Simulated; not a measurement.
# Chalcopyrite AgGaSe₂

These are r²SCAN-D4 (plane waves, PAW) values and carry that method's errors.

Settings: plane-wave cutoff 560 eV, 8×8×8 k mesh, Fermi–Dirac smearing 0.01 eV, no spin polarisation, scalar-relativistic PAW data made under PBE.

Cell (relaxed at this level):

```cif
data_Ag4Ga4Se8
_chemical_formula_sum 'Ga4 Ag4 Se8'
_space_group_name_H-M_alt 'I-42d'
_space_group_IT_number 122
_space_group_name_Hall 'I -4 2bw'
_cell_length_a 5.99294
_cell_length_b 5.99294
_cell_length_c 10.92995
_cell_angle_alpha 90.000
_cell_angle_beta 90.000
_cell_angle_gamma 90.000
loop_
_atom_site_label
_atom_site_type_symbol
_atom_site_symmetry_multiplicity
_atom_site_Wyckoff_symbol
_atom_site_fract_x
_atom_site_fract_y
_atom_site_fract_z
_atom_site_occupancy
Ga1 Ga 4 b 0.00000 0.00000 0.50000 1
Ag1 Ag 4 a 0.00000 0.00000 0.00000 1
Se1 Se 8 d 0.28175 0.25000 0.12500 1
```
(The calculation used a cell of 8 atoms; values per cell refer to that cell.)

```yaml
bulk_modulus: 59.8 GPa
band_gap: 0.88 eV
pressure derivative B′ of the bulk modulus: 4.7
```

Measured, for comparison: band gap 1.83 eV (temperature not stated, no zero-point or thermal correction, direct or pseudo-direct at Γ; as tabulated in Ghosh et al. (2024), arXiv:2401.16805).

Note: the bulk modulus comes from volumes at which shape and atoms were relaxed.

Spin–orbit coupling is not included.
